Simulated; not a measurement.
# CHAl (singlet): one geometry, many settings at distance C2–H3 = 2.990 Å, part 2 of 2

Gaussian basis; the settings change from run to run. The steps go on from the part before.

**7. CCSD(T)/6-31++G****

The input, in.yaml:

```yaml
crystal:
  periodic: [false, false, false]
  atoms:
    - {symbol: Al, position_ang: [0.000000, 0.002683, 0.657342]}
    - {symbol: C, position_ang: [0.000000, -0.155907, -1.186335]}
    - {symbol: H, position_ang: [0.000000, 1.785993, -3.459905]}
basis:
  gaussian: {orbitals: "6-31++G**"}
magnetization: {spin_polarized: false}
hamiltonian: {xc: {name: PBE0}}
correlation: {method: ccsd_t, electrons: outside_noble_gas}
accuracy: high
```

Command:

```console
$ dft run in.yaml --threads 1 --pin off --events-out ev --progress --plain --max-ram 2393MiB
```

Output:

```text
Functional definition: PBE0
  name "PBE0"
  cite "Adamo & Barone, J. Chem. Phys. 110, 6158 (1999) doi:10.1063/1.478522"
  cite "Perdew, Burke & Ernzerhof, Phys. Rev. Lett. 77, 3865 (1996) doi:10.1103/PhysRevLett.77.3865"
  parent pbe
  parameter a = 0.25
  parameter kappa = 0.804
  parameter beta = 0.06672455060314922
  exchange = (1 - a)*pbe_x(kappa = kappa, mu = beta*pi^2/3) + a*exact_x
  correlation = pbe_c(beta = beta)
829 factors; integrals over basis functions are off by at most 3.6e-9 eV
mean field evaluation 1: about -7605.6917 eV, gradient 8.6e1 eV
mean field evaluation 2: about -7605.6919 eV, gradient 8.6e1 eV
mean field evaluation 4: about -7565.9784 eV, gradient 1.3e2 eV
mean field evaluation 8: about -7633.5408 eV, gradient 5.5e0 eV
mean field evaluation 16: about -7634.2124 eV, gradient 5.4e-9 eV
mean field evaluation 32: about -7631.6705 eV, gradient 1.5e1 eV
mean field evaluation 64: about -7622.0948 eV, gradient 1.2e1 eV
mean field evaluation 96: about -7615.1247 eV, gradient 2.8e1 eV
mean field evaluation 128: about -7633.9706 eV, gradient 2.9e0 eV
mean field -7634.21239230 eV, -280.5521307621 hartree, gradient 6.6e-8 eV, S^2 0.000000; 8 other end points of the search recorded, 0 dependent functions left out; unrestricted orbitals would lower it
mean field evaluation 160: about -7621.8383 eV, gradient 2.3e-2 eV
unrestricted determinant -7621.83885376 eV, -280.0974116077 hartree, S^2 2.2068
6 core orbitals not correlated: weight in the atoms' cores, before any rotation towards them, 1.000 or more for the frozen orbitals, at most 0.000 for the correlated occupied ones
reference -7616.23899277 eV, -279.8916205122 hartree; 4, 4 occupied and 38, 38 virtual orbitals, 829 factors
second order -7.18003242 eV of doubles, -0.34674262 eV of singles
cycle   1  -6.48468072 eV  change   -7.7e-1 eV  update   1.7e-1
cycle   2  -7.11921575 eV  change   -6.3e-1 eV  update   1.0e-1
cycle   3  -7.38796964 eV  change   -2.7e-1 eV  update   7.7e-2
cycle   4  -7.59705229 eV  change   -2.1e-1 eV  update   5.7e-2
cycle   5  -8.03988906 eV  change   -4.4e-1 eV  update   4.4e-2
cycle   6  -8.06280620 eV  change   -2.3e-2 eV  update   1.6e-2
cycle   7  -8.04903587 eV  change    1.4e-2 eV  update   1.4e-2
cycle   8  -8.10076025 eV  change   -5.2e-2 eV  update   1.2e-2
cycle   9  -8.07519991 eV  change    2.6e-2 eV  update   9.7e-3
cycle  10  -8.08779954 eV  change   -1.3e-2 eV  update   8.1e-3
cycle  11  -8.11032675 eV  change   -2.3e-2 eV  update   7.0e-3
cycle  12  -8.13128128 eV  change   -2.1e-2 eV  update   4.9e-3
cycle  13  -8.13269530 eV  change   -1.4e-3 eV  update   2.7e-3
cycle  14  -8.13756060 eV  change   -4.9e-3 eV  update   1.8e-3
cycle  15  -8.13625065 eV  change    1.3e-3 eV  update   1.0e-3
cycle  16  -8.13780431 eV  change   -1.6e-3 eV  update   7.1e-4
cycle  17  -8.13729305 eV  change    5.1e-4 eV  update   4.6e-4
cycle  18  -8.13771219 eV  change   -4.2e-4 eV  update   2.7e-4
cycle  19  -8.13803513 eV  change   -3.2e-4 eV  update   1.5e-4
cycle  20  -8.13807960 eV  change   -4.4e-5 eV  update   7.8e-5
cycle  21  -8.13809888 eV  change   -1.9e-5 eV  update   4.4e-5
cycle  22  -8.13799335 eV  change    1.1e-4 eV  update   2.9e-5
cycle  23  -8.13795957 eV  change    3.4e-5 eV  update   1.5e-5
cycle  24  -8.13795961 eV  change   -4.0e-8 eV  update   8.2e-6
cycle  25  -8.13795233 eV  change    7.3e-6 eV  update   4.2e-6
cycle  26  -8.13794658 eV  change    5.7e-6 eV  update   2.3e-6
cycle  27  -8.13794241 eV  change    4.2e-6 eV  update   1.3e-6
cycle  28  -8.13794100 eV  change    1.4e-6 eV  update   8.0e-7
cycle  29  -8.13794058 eV  change    4.2e-7 eV  update   4.6e-7
cycle  30  -8.13794111 eV  change   -5.3e-7 eV  update   3.7e-7
cycle  31  -8.13794191 eV  change   -8.0e-7 eV  update   2.7e-7
cycle  32  -8.13794241 eV  change   -5.0e-7 eV  update   2.0e-7
cycle  33  -8.13794213 eV  change    2.7e-7 eV  update   1.6e-7
cycle  34  -8.13794184 eV  change    3.0e-7 eV  update   1.4e-7
cycle  35  -8.13794199 eV  change   -1.5e-7 eV  update   1.0e-7
cycle  36  -8.13794096 eV  change    1.0e-6 eV  update   2.9e-7
cycle  37  -8.13794036 eV  change    6.0e-7 eV  update   1.6e-7
cycle  38  -8.13793974 eV  change    6.2e-7 eV  update   9.8e-8
cycle  39  -8.13793947 eV  change    2.6e-7 eV  update   6.1e-8
cycle  40  -8.13793947 eV  change    4.6e-9 eV  update   4.9e-8
cycle  41  -8.13793948 eV  change   -1.1e-8 eV  update   3.5e-8
cycle  42  -8.13793949 eV  change   -1.1e-8 eV  update   2.9e-8
cycle  43  -8.13793951 eV  change   -2.1e-8 eV  update   2.2e-8
cycle  44  -8.13793959 eV  change   -7.5e-8 eV  update   1.4e-8
cycle  45  -8.13793958 eV  change    8.6e-9 eV  update   8.1e-9
cycle  46  -8.13793958 eV  change   -1.2e-9 eV  update   6.7e-9
cycle  47  -8.13793958 eV  change    1.3e-9 eV  update   5.6e-9
cycle  48  -8.13793957 eV  change    4.2e-9 eV  update   3.6e-9
cycle  49  -8.13793957 eV  change    6.9e-9 eV  update   2.1e-9
cycle  50  -8.13793956 eV  change    4.1e-9 eV  update  8.9e-10
cycle  51  -8.13793956 eV  change  -7.2e-11 eV  update  4.3e-10
perturbative correction -1.31992255 eV, -0.0485062592 hartree
WARN: the results are in doubt because among natural orbitals full CI differs from the method by +0.151 eV
Total energy: -7625.69685489 eV, -280.2391905342 hartree
In doubt: among natural orbitals full CI differs from the method by +0.151 eV
```

It took 9 s on 1 thread of Intel Xeon Platinum 8259CL at 2.50GHz, shared host.

From the report: correlation -9.4579 eV; T1 0.081; largest double amplitude 0.51. The orbitals are Kohn-Sham ones, so correlation energy and T1 don't compare with those on Hartree-Fock orbitals. The program marks this result as in doubt; its last lines say why.

**8. All runs side by side**

Where basis and cores are those of an earlier FCI/6-31G run (-7623.5655 eV), and the state is the same kind, the miss against it is given. † marks a result that the program doubts.

| level | correlated | functions | energy (eV) | from FCI (meV) | time |
| --- | --- | --- | --- | --- | --- |
| MP2 on RHF/def2-TZVP (beside a point charge) | outside noble gas | 74 | -7624.1282 |  | 3.1 s |
| NEVPT2(4,3)/def2-SVP | outside noble gas | 37 | -7620.5091 |  | 1.8 s |
| BCCD(T) on RHF/6-31G † | outside noble gas | 24 | -7624.0312 | -465.7 | 4 s |
| BCCD on RHF/def2-mTZVP † | valence | 44 | -7624.7704 |  | 2.2 s |
| CISD/aug-cc-pVDZ | outside noble gas | 59 | -7623.6937 |  | 7 s |
| CCSD(T)/6-31++G** (on PBE0 orbitals) † | outside noble gas | 48 | -7625.6969 |  | 9 s |

**9. Summary of results**

This closing draws on all 2 parts.

| quantity | value |
| --- | --- |
| runs | 6 |
| quickest | NEVPT2(4,3)/def2-SVP, 1.8 s |
| slowest | CCSD(T)/6-31++G** (on PBE0 orbitals) †, 9 s |

**Reading.** Total energies in different bases, with other cores or another treatment of relativity can't be set against each other. CCSD(T)/6-31++G** (on PBE0 orbitals) † took 5 times as long as NEVPT2(4,3)/def2-SVP; the jobs differ in more than the method.
